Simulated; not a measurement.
W (bcc (W type)): measured values beside static-lattice DFT from the program (plane waves, PAW), each functional on its own relaxed cell.

Basis and source of the measured values:
- a, V: static lattice; 0 K; static lattice: zero-point anharmonic expansion removed; as given in Daniel Mejia-Rodriguez, S. B. Trickey, Physical review. B. (2018), arXiv:1807.09216
- B₀: static lattice; 0 K; zero-point energy and finite temperature contributions removed; as given in Vázquez-Parga, Fernández-Martínez, Viñes, J. Chem. Theory Comput. (2023), doi:10.1021/acs.jctc.3c00612
- C11, C12, C44: 0 K or low temperature; 0 K; extrapolated to 0 K; zero-point effects included; as given in Rui Wang, Xiaoxiao Ma, Linfeng Zhang et al., Physical Review Materials (2022), arXiv:2209.12322

```tsv
quantity	measured	LDA	PBE	PBE+D3(BJ)	PBEsol	r²SCAN	r²SCAN+D4
a (Å)	3.160	3.136	3.184	3.160	3.155	3.169	3.163
V (Å³/atom)	15.78	15.42	16.14	15.77	15.70	15.91	15.82
B₀ (GPa)	312	335	304	–	–	319	–
C11 (GPa)	533	567	514	–	–	556	–
C12 (GPa)	205	219	198	–	–	203	–
C44 (GPa)	163	150	142	–	–	151	–
```

Errors where the measurement is reduced to the static lattice: a: LDA -0.8 %, PBE 0.8 %, PBE+D3(BJ) 0.0 %, PBEsol -0.2 %, r²SCAN 0.3 %, r²SCAN+D4 0.1 %; V: LDA -2.2 %, PBE 2.3 %, PBE+D3(BJ) 0.0 %, PBEsol -0.5 %, r²SCAN 0.9 %, r²SCAN+D4 0.3 %; B₀: LDA 7.4 %, PBE -2.7 %, r²SCAN 2.2 %.

Where the basis is not the static lattice, differences also hold thermal and zero-point effects, which the calculations leave out.

All cells were relaxed under the symmetry of their starts (and spin orders); stability against distortions was not tested throughout. Named crystals with no word on spin ran without spin polarisation. Scalar-relativistic: spin–orbit coupling is off unless named, which matters more the heavier the elements.

Potentials: the earlier of the program's two PAW sets. The files were generated under PBE; for other functionals the program regenerates the frozen cores, and for LDA and PBEsol the local potential too.

The program is a plane-wave DFT code.
